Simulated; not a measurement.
With r²SCAN (plane waves, PAW), AlN in the zinc blende structure (F-43m) relaxes to a = 4.370 Å. Al has 4 nearest neighbours from 1.89 Å (tetrahedral); N has 4 nearest neighbours from 1.89 Å (tetrahedral). Its formation energy from the elements is -154 kJ/mol of atoms, with no fitted shifts.

It is gapped at this level: 3.94 eV (indirect). The valence maximum lies at Γ and the conduction minimum at X (3 equivalent valleys). The screened hybrid HSE06 puts the gap at 4.55 eV. The electron mass is 0.33, 0.33, 0.51 mₑ (principal values).

An equation-of-state fit gives a bulk modulus of 210 GPa. Bader charges are Al +2.48, N -2.48 e.

Measured, for comparison: gap (eV) 5.34 [temperature not stated; as given in Daiki Deguchi, Kazunori Sato, Hiori Kino et al., Japanese Journal of Applied Physics (2016), arXiv:1512.06930] against 3.94; HSE06 4.55. The calculation is for a static lattice.

The cell was relaxed with r²SCAN under the symmetry of its start. The references are the lowest solids computed at this level, not always the standard phases (solids in place of the gases).

Potentials: the later of the program's two PAW sets.
